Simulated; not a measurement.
Zinc-blende GaP, relaxed (plane waves) with several semilocal functionals. Each gives its own volume and its own bulk modulus:

```
level   V0 (Å³/atom)  bulk modulus B0 (GPa)   ln V0   ln B0
------  ------------  ---------------------  ------  ------
LDA           19.586                  90.03  2.9748  4.5001
r²SCAN        20.250                  87.70  3.0082  4.4739
PBE           20.866                  76.72  3.0381  4.3402
```

Task: Fit a straight line to ln B0 against ln V0. What does it predict for PBEsol, whose volume is 20.106 Å³/atom?

Result: With x = ln V0 and y = ln B0: means 3.00703 and 4.43807; Σ(Δx Δy) = -0.004998, Σ(Δx²) = 0.002005, so the slope is -2.49. At x = 3.0010 the line gives y = 4.43807 + (-2.49) × (3.0010 − 3.00703) = 4.4531, or 85.89 GPa. The run with PBEsol gives 84.92 GPa, -1.1 % from the line. The rows used scatter about it by up to 4.0 %, while the largest value lies 17 % above the smallest. For comparison, PBE's own equation of state has B′ = 4.5, the slope −d ln B/d ln V at a fixed functional; the two needn't agree, since functionals also differ at one volume.

Measured: 89.6 GPa (measured, 0 K value with the zero-point phonon effect removed; as tabulated in Mejia-Rodriguez and Trickey (2018), arXiv:1807.09216).

The program's density-functional and Hartree–Fock values are scalar-relativistic unless marked +SOC, with PAW data made under PBE.

The program is a quantum-chemistry and plane-wave code.
